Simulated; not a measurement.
Au (fcc (Cu type)): measured values beside static-lattice DFT from the program (plane waves, PAW), each functional on its own relaxed cell.

Basis and source of the measured values:
- a, V: static lattice; 0 K; static lattice: zero-point anharmonic expansion removed; as given in Daniel Mejia-Rodriguez, S. B. Trickey, Physical review. B. (2018), arXiv:1807.09216

| quantity | measured | LDA | PBE | PBE+D3(BJ) | PBEsol | r²SCAN | r²SCAN+D4 |
|---|---|---|---|---|---|---|---|
| a (Å) | 4.062 | 4.046 | 4.157 | 4.102 | 4.082 | 4.124 | ___ |
| V (Å³/atom) | 16.76 | 16.56 | 17.96 | 17.25 | 17.00 | 17.53 | ___ |

**Question.** What belongs in the gaps?

**Answer.** 
- a (Å), r²SCAN+D4: 4.108
- V (Å³/atom), r²SCAN+D4: 17.34

Errors where the measurement is reduced to the static lattice: a: LDA -0.4 %, PBE 2.3 %, PBE+D3(BJ) 1.0 %, PBEsol 0.5 %, r²SCAN 1.5 %, r²SCAN+D4 1.1 %; V: LDA -1.2 %, PBE 7.2 %, PBE+D3(BJ) 3.0 %, PBEsol 1.5 %, r²SCAN 4.6 %, r²SCAN+D4 3.5 %.

All cells were relaxed under the symmetry of their starts (and spin orders); stability against distortions was not tested throughout. Scalar-relativistic: spin–orbit coupling is off unless named, which matters more the heavier the elements.

Potentials: the earlier of the program's two PAW sets. The files were generated under PBE; for other functionals the program regenerates the frozen cores, and for LDA and PBEsol the local potential too.

The program is a plane-wave DFT code.
